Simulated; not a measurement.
**MgNH (singlet): correlated methods under varied settings**

Aim: run MgNH (singlet) at one geometry under a spread of methods and options, and see what each costs and gives.

The runs use an electronic-structure code, Gaussian basis; the settings change from run to run.

15 further runs of the same task are left out: 4 for a known fault of the program, 2 that didn't finish, 9 set aside as unsound or not needed.

### Step 1. The geometry

The geometry is a PBE0/def2-TZVP stationary point (not a proven minimum).

3 atoms, charge 0, spin multiplicity 1.

Atoms are counted from 1 here; the program's logs count them from 0.

Bond lengths: N1–Mg2 1.854 Å, N1–H3 1.028 Å. Angles: Mg2–N1–H3 110.2°.

### Step 2. NEVPT2(2,9)/def2-mTZVP

The input, in.yaml:

```yaml
crystal:
  periodic: [false, false, false]
  atoms:
    - {symbol: N, position_ang: [0.000000, -0.119822, 1.130739]}
    - {symbol: Mg, position_ang: [0.000000, 0.035402, -0.716556]}
    - {symbol: H, position_ang: [0.000000, 0.811440, 1.565553]}
basis:
  gaussian: {orbitals: def2-mTZVP}
correlation: {method: sc_nevpt2, electrons: outside_noble_gas, active_space: {window: {electrons: 2, orbitals: 9}}}
```

The run is started by

```
$ dft run in.yaml --threads 1 --pin off --events-out ev --progress --plain --max-ram 2393MiB
```

What it wrote:

```text
Functional definition: HF
  name "HF"
  cite "Fock, Z. Phys. 61, 126 (1930) doi:10.1007/BF01340294"
  parent pbe
  exchange = exact_x
  correlation = 0
336 factors; integrals over basis functions are off by at most 1.2e-3 eV
mean field evaluation 1: about -6918.2901 eV, gradient 5.1e1 eV
mean field evaluation 2: about -6918.2931 eV, gradient 5.1e1 eV
mean field evaluation 4: about -6925.1750 eV, gradient 4.2e0 eV
mean field evaluation 8: about -6925.3777 eV, gradient 6.0e-1 eV
mean field evaluation 16: about -6925.3816 eV, gradient 2.6e-6 eV
mean field evaluation 32: about -6925.3265 eV, gradient 6.5e-1 eV
mean field -6925.38164592 eV, -254.5030812953 hartree, gradient 2.6e-6 eV, S^2 0.000000; 7 other end points of the search recorded, 0 dependent functions left out; unrestricted orbitals would lower it
reference -6925.38164592 eV, -254.5030812953 hartree; 10, 10 occupied and 26, 26 virtual orbitals, 336 factors
state -6927.32439336 eV, -254.5744759467 hartree
state -6927.32439336 eV, -254.5744759467 hartree; corrected -6931.34727248 eV, -254.7223140277 hartree
state -6927.32410864 eV, -254.5744654838 hartree
state -6927.32410864 eV, -254.5744654838 hartree; corrected -6931.53943052 eV, -254.7293757055 hartree
state -6927.32410864 eV, -254.5744654838 hartree; corrected -6931.53943052 eV, -254.7293757055 hartree
WARN: 3 active orbitals are nearly empty or full. The corrections depend on them more than the energy does, and are more stable in an active space without them
WARN: the results are in doubt because another end's mean lies 0.000 eV lower, and its corrected mean 0.192 eV higher
Total energy: -6931.53943052 eV, -254.7293757055 hartree
In doubt: another end's mean lies 0.000 eV lower, and its corrected mean 0.192 eV higher
```

Run time: 27 s. Hardware: 1 thread of AMD EPYC, shared host.

From the report: 53 determinants; active occupations 1.56, 0.44, 0.00, 0.00, 0.00, 0.00, 0.00, 0.00, 0.00. Mind the lines of doubt at the end of the log.

### Step 3. CCSD(T)/def2-SVPD

The input, in.yaml:

```yaml
crystal:
  periodic: [false, false, false]
  atoms:
    - {symbol: N, position_ang: [0.000000, -0.119822, 1.130739]}
    - {symbol: Mg, position_ang: [0.000000, 0.035402, -0.716556]}
    - {symbol: H, position_ang: [0.000000, 0.811440, 1.565553]}
basis:
  gaussian: {orbitals: def2-SVPD}
magnetization: {spin_polarized: true, initial_magnetization: 0}
hamiltonian: {xc: {name: B3LYP}}
correlation: {method: ccsd_t, electrons: all}
```

The command is unchanged.

What it wrote (excerpt; [...] marks lines left out):

```text
Functional definition: B3LYP
  name "B3LYP"
  cite "Stephens, Devlin, Chabalowski & Frisch, J. Phys. Chem. 98, 11623 (1994) doi:10.1021/j100096a001"
  cite "Becke, Phys. Rev. A 38, 3098 (1988) doi:10.1103/PhysRevA.38.3098"
  cite "Lee, Yang & Parr, Phys. Rev. B 37, 785 (1988) doi:10.1103/PhysRevB.37.785"
  cite "Vosko, Wilk & Nusair, Can. J. Phys. 58, 1200 (1980) doi:10.1139/p80-159"
[...]
428 factors; integrals over basis functions are off by at most 1.5e-3 eV
[...]
mean field -6945.52606648 eV, -255.2433750966 hartree, gradient 2.1e-6 eV, S^2 0.800128; 12 other end points of the search recorded, 0 dependent functions left out
reference -6923.44871495 eV, -254.4320473921 hartree; 10, 10 occupied and 39, 39 virtual orbitals, 428 factors
second order -5.50127848 eV of doubles, -0.39572030 eV of singles
cycle   1  -5.59914939 eV  change    3.0e-1 eV  update   9.9e-2
[...]
cycle  28  -5.90664954 eV  change    4.7e-6 eV  update   2.4e-5
perturbative correction -0.27931757 eV, -0.0102647313 hartree
Total energy: -6929.63468205 eV, -254.6593774904 hartree
```

Run time: 70 s. Hardware: 1 thread of AMD EPYC, shared host.

From the report: ⟨S²⟩ of the determinant 0.800 (pure singlet: 0.00); correlation -6.1860 eV; T1 0.044; largest double amplitude 0.06. The determinant is far from a pure spin state, so its energy mixes those of several spin states (harmless only where they are near-degenerate, as at dissociation). The orbitals are Kohn-Sham ones, so correlation energy and T1 don't compare with those on Hartree-Fock orbitals.

### Step 4. CCSD/def2-SVP

The input, in.yaml:

```yaml
crystal:
  periodic: [false, false, false]
  atoms:
    - {symbol: N, position_ang: [0.000000, -0.119822, 1.130739]}
    - {symbol: Mg, position_ang: [0.000000, 0.035402, -0.716556]}
    - {symbol: H, position_ang: [0.000000, 0.811440, 1.565553]}
basis:
  gaussian: {orbitals: def2-SVP}
magnetization: {spin_polarized: false}
hamiltonian: {xc: {name: PBE}}
correlation: {method: ccsd, electrons: all}
scf: {lower_state_search: off}
```

Same command.

What it wrote (excerpt; [...] marks lines left out):

```text
Functional definition: PBE
  name "PBE"
  cite "Perdew, Burke & Ernzerhof, Phys. Rev. Lett. 77, 3865 (1996) doi:10.1103/PhysRevLett.77.3865"
  parent pbe
[...]
342 factors; integrals over basis functions are off by at most 5.4e-4 eV
[...]
mean field -6939.56669840 eV, -255.0243723588 hartree, gradient 2.4e-6 eV, S^2 0.000000; 0 other end points of the search recorded, 0 dependent functions left out
reference -6921.43262595 eV, -254.3579574882 hartree; 10, 10 occupied and 27, 27 virtual orbitals, 342 factors
second order -7.59794646 eV of doubles, -0.41646041 eV of singles
cycle   1  -6.50039184 eV  change     1.1e0 eV  update   1.8e-1
[...]
cycle  13  -7.23163464 eV  change    1.3e-5 eV  update   1.5e-5
WARN: these amplitudes may be one of several solutions (largest doubles amplitude 0.27, level shift 1.05 eV)
Total energy: -6928.66426059 eV, -254.6237151594 hartree
Checks for a lower state left out: stability, starts, cluster_reference, orbital_swaps, neighbouring_geometries, increment
```

Wall time 3.3 s (1 thread of AMD EPYC, shared host).

From the report: correlation -7.2316 eV; T1 0.012; largest double amplitude 0.27. The orbitals are Kohn-Sham ones, so correlation energy and T1 don't compare with those on Hartree-Fock orbitals. The report flags that the cluster equations may have other roots.

### Step 5. MRCISD+Q(14,8)/6-31G

The input, in.yaml:

```yaml
crystal:
  periodic: [false, false, false]
  atoms:
    - {symbol: N, position_ang: [0.000000, -0.119822, 1.130739]}
    - {symbol: Mg, position_ang: [0.000000, 0.035402, -0.716556]}
    - {symbol: H, position_ang: [0.000000, 0.811440, 1.565553]}
basis:
  gaussian: {orbitals: 6-31G}
correlation: {method: fic_mrcisd_q, electrons: all, active_space: {window: {electrons: 14, orbitals: 8}}}
```

Launched as before.

What it wrote (excerpt; [...] marks lines left out):

```text
Functional definition: HF
  name "HF"
  cite "Fock, Z. Phys. 61, 126 (1930) doi:10.1007/BF01340294"
  parent pbe
[...]
296 factors; integrals over basis functions are off by at most 2.7e-4 eV
[...]
mean field -6924.15916193 eV, -254.4581558374 hartree, gradient 3.1e-6 eV, S^2 0.000000; 7 other end points of the search recorded, 0 dependent functions left out; unrestricted orbitals would lower it
reference -6924.15916193 eV, -254.4581558374 hartree; 10, 10 occupied and 14, 14 virtual orbitals, 296 factors
state -6926.22903884 eV, -254.5342224108 hartree
contracted CI cycle   1: correlation 0.00000000 eV, 0.0000000000 hartree, residual 1.51e1 eV
contracted CI cycle   2: correlation -2.80862413 eV, -0.1032150331 hartree, residual 3.10e0 eV
contracted CI cycle   3: correlation -2.97063123 eV, -0.1091686841 hartree, residual 1.37e0 eV
contracted CI cycle   4: correlation -3.00790284 eV, -0.1105383907 hartree, residual 5.34e-1 eV
contracted CI cycle   5: correlation -3.01300577 eV, -0.1107259197 hartree, residual 2.06e-1 eV
contracted CI cycle   6: correlation -3.01374962 eV, -0.1107532557 hartree, residual 8.27e-2 eV
contracted CI cycle   7: correlation -3.01382649 eV, -0.1107560807 hartree, residual 2.93e-2 eV
contracted CI cycle   8: correlation -3.01383436 eV, -0.1107563698 hartree, residual 7.84e-3 eV
contracted CI cycle   9: correlation -3.01383500 eV, -0.1107563932 hartree, residual 2.50e-3 eV
contracted CI cycle  10: correlation -3.01383506 eV, -0.1107563955 hartree, residual 8.28e-4 eV
state -6926.22903884 eV, -254.5342224108 hartree; corrected -6929.45631812 eV, -254.6528227367 hartree
WARN: 4 active orbitals are nearly empty or full. The corrections depend on them more than the energy does, and are more stable in an active space without them
Total energy: -6929.45631812 eV, -254.6528227367 hartree
```

Wall time 10 s (1 thread of AMD EPYC, shared host).

From the report: 50 determinants; active occupations 2.00, 2.00, 2.00, 2.00, 2.00, 2.00, 1.50, 0.50. The report marks this result as in doubt.

### Step 6. CASCI(4,3)/STO-3G

Changes to in.yaml since step 5:

```diff
@@ -7,3 +7,3 @@
 basis:
-  gaussian: {orbitals: 6-31G}
-correlation: {method: fic_mrcisd_q, electrons: all, active_space: {window: {electrons: 14, orbitals: 8}}}
+  gaussian: {orbitals: STO-3G}
+correlation: {active_space: {window: {electrons: 4, orbitals: 3}, fixed_orbitals: true}}
```

The command is unchanged.

What it wrote:

```text
Functional definition: HF
  name "HF"
  cite "Fock, Z. Phys. 61, 126 (1930) doi:10.1007/BF01340294"
  parent pbe
  exchange = exact_x
  correlation = 0
161 factors; integrals over basis functions are off by at most 2.5e-4 eV
mean field evaluation 1: about -6831.5494 eV, gradient 3.3e1 eV
mean field evaluation 2: about -6831.5768 eV, gradient 3.3e1 eV
mean field evaluation 4: about -6836.5273 eV, gradient 2.5e0 eV
mean field evaluation 8: about -6836.5999 eV, gradient 8.7e-2 eV
mean field evaluation 16: about -6831.1795 eV, gradient 7.8e-2 eV
mean field evaluation 32: about -6836.3358 eV, gradient 6.9e0 eV
mean field -6836.59996179 eV, -251.2404145817 hartree, gradient 1.4e-6 eV, S^2 0.000000; 4 other end points of the search recorded, 0 dependent functions left out
reference -6836.59996179 eV, -251.2404145817 hartree; 10, 10 occupied and 5, 5 virtual orbitals, 161 factors
state -6838.19832508 eV, -251.2991533495 hartree
Total energy: -6838.19832508 eV, -251.2991533495 hartree
```

Run time: 0.61 s. Hardware: 1 thread of AMD EPYC, shared host.

From the report: 5 determinants; active occupations 2.00, 1.70, 0.30.

### Step 7. NEVPT4(SD)(2,5)/cc-pVDZ

Changes to in.yaml since step 6:

```diff
@@ -7,3 +7,4 @@
 basis:
-  gaussian: {orbitals: STO-3G}
-correlation: {active_space: {window: {electrons: 4, orbitals: 3}, fixed_orbitals: true}}
+  gaussian: {orbitals: cc-pVDZ}
+correlation: {method: fic_nevpt4_sd, electrons: outside_noble_gas, active_space: {window: {electrons: 2, orbitals: 5}}}
+scf: {lower_state_search: off}
```

Launched as before.

What it wrote (excerpt; [...] marks lines left out):

```text
Functional definition: HF
  name "HF"
  cite "Fock, Z. Phys. 61, 126 (1930) doi:10.1007/BF01340294"
  parent pbe
[...]
344 factors; integrals over basis functions are off by at most 1.2e-3 eV
[...]
mean field -6925.29136608 eV, -254.4997635723 hartree, gradient 3.7e-6 eV, S^2 0.000000; 0 other end points of the search recorded, 0 dependent functions left out
reference -6925.29136608 eV, -254.4997635723 hartree; 10, 10 occupied and 27, 27 virtual orbitals, 344 factors
state -6927.33857273 eV, -254.5749970290 hartree
state -6927.33857273 eV, -254.5749970290 hartree; corrected -6932.10442982 eV, -254.7501390467 hartree
Total energy: -6932.10442982 eV, -254.7501390467 hartree
Checks for a lower state left out: stability, starts, cluster_reference, orbital_swaps, neighbouring_geometries, increment
```

Run time: 5.5 s. Hardware: 1 thread of AMD EPYC, shared host.

From the report: 25 determinants; active occupations 1.46, 0.53, 0.00, 0.00, 0.00.

### Step 8. CCSDT(Q) on RHF/6-31G

The input, in.yaml:

```yaml
crystal:
  periodic: [false, false, false]
  atoms:
    - {symbol: N, position_ang: [0.000000, -0.119822, 1.130739]}
    - {symbol: Mg, position_ang: [0.000000, 0.035402, -0.716556]}
    - {symbol: H, position_ang: [0.000000, 0.811440, 1.565553]}
basis:
  gaussian: {orbitals: 6-31G}
magnetization: {spin_polarized: false}
correlation: {method: ccsdt_q, electrons: valence}
accuracy: high
scf: {lower_state_search: full}
output: {forces: true}
```

Same command.

What it wrote (excerpt; [...] marks lines left out):

```text
Functional definition: HF
  name "HF"
  cite "Fock, Z. Phys. 61, 126 (1930) doi:10.1007/BF01340294"
  parent pbe
[...]
550 factors; integrals over basis functions are off by at most 3.3e-9 eV
[...]
mean field -6924.15944013 eV, -254.4581660610 hartree, gradient 2.6e-8 eV, S^2 0.000000; 7 other end points of the search recorded, 0 dependent functions left out; unrestricted orbitals would lower it
[...]
determinant -6924.15944013 eV, -254.4581660610 hartree, with singles and doubles -6929.22650972 eV, -254.6443774339 hartree
determinant -6921.73430883 eV, -254.3690441296 hartree, with singles and doubles -6925.14595114 eV, -254.4944196719 hartree
unrestricted determinant -6926.20722685 eV, -254.5334208349 hartree, S^2 1.0067
2 core orbitals not correlated: weight in the atoms' cores, before any rotation towards them, 1.000 or more for the frozen orbitals, at most 0.000 for the correlated occupied ones
reference -6924.15944013 eV, -254.4581660610 hartree; 8, 8 occupied and 14, 14 virtual orbitals, 550 factors
second order -4.56025036 eV of doubles, -0.00000000 eV of singles
cycle   1  -4.34785717 eV  change    6.5e-2 eV  update   1.6e-1
[...]
cycle  34  -5.35729197 eV  change   5.2e-10 eV  update  4.2e-10
perturbative correction -0.06104356 eV, -0.0022433093 hartree
WARN: these amplitudes may be one of several solutions (largest doubles amplitude 0.37, level shift 0.61 eV)
[...]
Total energy: -6929.57777566 eV, -254.6572862189 hartree
Atom 0 at     0.000000    -0.119822     1.130739 Å, force     0.000000    -0.360064     0.562517 eV/Å
Atom 1 at     0.000000     0.035402    -0.716556 Å, force    -0.000000    -0.175711    -1.393492 eV/Å
Atom 2 at     0.000000     0.811440     1.565553 Å, force    -0.000000     0.535775     0.830976 eV/Å
Dipole moment:     0.000000     0.096314    -0.544076 e Å
```

Run time: 1.8 min. Hardware: 1 thread of AMD EPYC, shared host; peak memory 0.33 GiB.

From the report: correlation -5.4183 eV; T1 0.044; largest double amplitude 0.37. The report flags that the cluster equations may have other roots.

### Step 9. CCSDT(Q)/B/def2-mTZVP

The input, in.yaml:

```yaml
crystal:
  periodic: [false, false, false]
  atoms:
    - {symbol: N, position_ang: [0.000000, -0.119822, 1.130739]}
    - {symbol: Mg, position_ang: [0.000000, 0.035402, -0.716556]}
    - {symbol: H, position_ang: [0.000000, 0.811440, 1.565553]}
basis:
  gaussian: {orbitals: def2-mTZVP}
magnetization: {spin_polarized: false}
hamiltonian: {xc: {name: PBE}}
correlation: {method: ccsdt_q_b, electrons: valence}
```

Launched as before.

What it wrote (excerpt; [...] marks lines left out):

```text
Functional definition: PBE
  name "PBE"
  cite "Perdew, Burke & Ernzerhof, Phys. Rev. Lett. 77, 3865 (1996) doi:10.1103/PhysRevLett.77.3865"
  parent pbe
[...]
605 factors; integrals over basis functions are off by at most 1.7e-7 eV
[...]
mean field -6942.77633250 eV, -255.1423242366 hartree, gradient 4.6e-6 eV, S^2 0.000000; 4 other end points of the search recorded, 0 dependent functions left out; unrestricted orbitals would lower it
[...]
unrestricted determinant -6927.39533690 eV, -254.5770830739 hartree, S^2 1.0077
2 core orbitals not correlated: weight in the atoms' cores, before any rotation towards them, 1.000 or more for the frozen orbitals, at most 0.000 for the correlated occupied ones
reference -6924.80933050 eV, -254.4820490915 hartree; 8, 8 occupied and 26, 26 virtual orbitals, 605 factors
second order -8.90698652 eV of doubles, -0.41957534 eV of singles
cycle   1  -8.29773516 eV  change    6.8e-1 eV  update   1.3e-1
[...]
cycle  20  -9.38947357 eV  change   -8.6e-8 eV  update   4.9e-7
perturbative correction -0.06813139 eV, -0.0025037824 hartree
WARN: these amplitudes may be one of several solutions (largest doubles amplitude 0.37, level shift 1.06 eV)
Total energy: -6934.26693546 eV, -254.8296096632 hartree
```

Wall time 47 s (1 thread of AMD EPYC, shared host); peak memory 0.26 GiB.

From the report: correlation -9.4576 eV; T1 0.016; largest double amplitude 0.37. The orbitals are Kohn-Sham ones, so correlation energy and T1 don't compare with those on Hartree-Fock orbitals. The report flags that the cluster equations may have other roots.

### Step 10. BCCD(T) on RHF/cc-pVTZ

Changes to in.yaml since step 9:

```diff
@@ -7,5 +7,7 @@
 basis:
-  gaussian: {orbitals: def2-mTZVP}
+  gaussian: {orbitals: cc-pVTZ}
 magnetization: {spin_polarized: false}
-hamiltonian: {xc: {name: PBE}}
-correlation: {method: ccsdt_q_b, electrons: valence}
+correlation: {method: bccd_t, electrons: outside_noble_gas}
+accuracy: high
+scf: {lower_state_search: light}
+output: {forces: true}
```

The command is unchanged.

What it wrote (excerpt; [...] marks lines left out):

```text
Functional definition: HF
  name "HF"
  cite "Fock, Z. Phys. 61, 126 (1930) doi:10.1007/BF01340294"
  parent pbe
[...]
1187 factors; integrals over basis functions are off by at most 3.2e-9 eV
[...]
mean field -6926.02764661 eV, -254.5268213828 hartree, gradient 2.6e-8 eV, S^2 0.000000; 8 other end points of the search recorded, 0 dependent functions left out; unrestricted orbitals would lower it
[...]
determinant -6926.02764661 eV, -254.5268213828 hartree, with singles and doubles -6933.73244843 eV, -254.8099676270 hartree
determinant -6923.46958565 eV, -254.4328143763 hartree, with singles and doubles -6929.55164686 eV, -254.6563260034 hartree
unrestricted determinant -6928.14784592 eV, -254.6047372703 hartree, S^2 1.0084
6 core orbitals not correlated: weight in the atoms' cores, before any rotation towards them, 1.000 or more for the frozen orbitals, at most 0.000 for the correlated occupied ones
reference -6926.02764661 eV, -254.5268213828 hartree; 4, 4 occupied and 68, 68 virtual orbitals, 1187 factors
second order -7.55231973 eV of doubles, -0.00000000 eV of singles
cycle   1  -7.11402897 eV  change    4.0e-1 eV  update   1.4e-1
[...]
cycle  30  -7.62528059 eV  change  -9.3e-10 eV  update  4.4e-10
perturbative correction -0.60573414 eV, -0.0222603192 hartree
WARN: these amplitudes may be one of several solutions (largest doubles amplitude 0.25, level shift 0.12 eV)
[...]
Total energy: -6934.25866134 eV, -254.8293055949 hartree
Atom 0 at     0.000000    -0.119822     1.130739 Å, force    -0.000000    -0.040087     0.444502 eV/Å
Atom 1 at     0.000000     0.035402    -0.716556 Å, force     0.000000    -0.006620    -0.575339 eV/Å
Atom 2 at     0.000000     0.811440     1.565553 Å, force     0.000000     0.046706     0.130837 eV/Å
Dipole moment:    -0.000000     0.060423    -0.730904 e Å
```

It took 1.9 min on 1 thread of AMD EPYC, shared host; peak memory 0.58 GiB.

From the report: correlation -8.2310 eV; largest double amplitude 0.25. The report flags that the cluster equations may have other roots.

### Step 11. The runs in one table

 † marks a result that the program doubts.

| level | correlated | functions | energy (eV) | time |
| --- | --- | --- | --- | --- |
| NEVPT2(2,9)/def2-mTZVP † | outside noble gas | 36 | -6931.5394 | 27 s |
| CCSD(T)/def2-SVPD (on B3LYP orbitals) | all | 49 | -6929.6347 | 70 s |
| CCSD/def2-SVP (on PBE orbitals) † | all | 37 | -6928.6643 | 3.3 s |
| MRCISD+Q(14,8)/6-31G † | all | 24 | -6929.4563 | 10 s |
| CASCI(4,3)/STO-3G |  | 15 | -6838.1983 | 0.61 s |
| NEVPT4(SD)(2,5)/cc-pVDZ | outside noble gas | 37 | -6932.1044 | 5.5 s |
| CCSDT(Q) on RHF/6-31G † | valence | 24 | -6929.5778 | 1.8 min |
| CCSDT(Q)/B/def2-mTZVP (on PBE orbitals) † | valence | 36 | -6934.2669 | 47 s |
| BCCD(T) on RHF/cc-pVTZ † | outside noble gas | 78 | -6934.2587 | 1.9 min |

### Step 12. Outcome

| quantity | value |
| --- | --- |
| runs | 9 |
| quickest | CASCI(4,3)/STO-3G, 0.61 s |
| slowest | BCCD(T) on RHF/cc-pVTZ †, 1.9 min |

**Reading.** Total energies in different bases, with other cores or another treatment of relativity can't be set against each other. BCCD(T) on RHF/cc-pVTZ † took 189 times as long as CASCI(4,3)/STO-3G; the jobs differ in more than the method.
